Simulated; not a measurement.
Task: CrO₂ (rutile, space group No. 136) is relaxed with r²SCAN (plane waves, PAW). What lattice parameters of the conventional cell result?

Result: a = 4.404 Å, c = 2.912 Å.

These are the values of the symmetrised cell.

Task: Give the free coordinates with the occupied sites.

Result: In one choice of origin and axes:

```csv
atom,site,symmetry,x,y,z
Cr,2b,m.mm,0.0000,0.0000,0.5000
O,4f,m.2m,0.1972,0.1972,0.0000
```

Task: Is it a metal or does it have a gap at this level?

Result: No gap at this level.

Measured, for comparison: gap (eV) 0.00 [metal; temperature not stated; as given in Steven P. Lewis, Philip B. Allen, Taizo Sasaki, Physical review. B, Condensed matter (1997), arXiv:mtrl-th/9608006] against 0.00; a (Å) 4.419 [room temperature; as given in Zenji Hiroi, Progress in Solid State Chemistry (2015), arXiv:1503.02262] against 4.404; c (Å) 2.915 [room temperature; as given in Zenji Hiroi, Progress in Solid State Chemistry (2015), arXiv:1503.02262] against 2.912. The calculation is for a static lattice.

Space group P4_2/mnm (rutile). Symmetry was held in the r²SCAN relaxation. Magnetic state: ferromagnetic, chosen from 5 collinear starts compared on coarse meshes (ties went to the first, and starts can fall back to one state), not a proven ground state. Textbook magnetic order: ferromagnetic. Other orbital occupations within this spin state were not tried. No Hubbard U is applied. The compound may be a true metal, but semilocal functionals without U, or a wrong spin order, can also close a gap.

Potentials: the later of the program's two PAW sets.
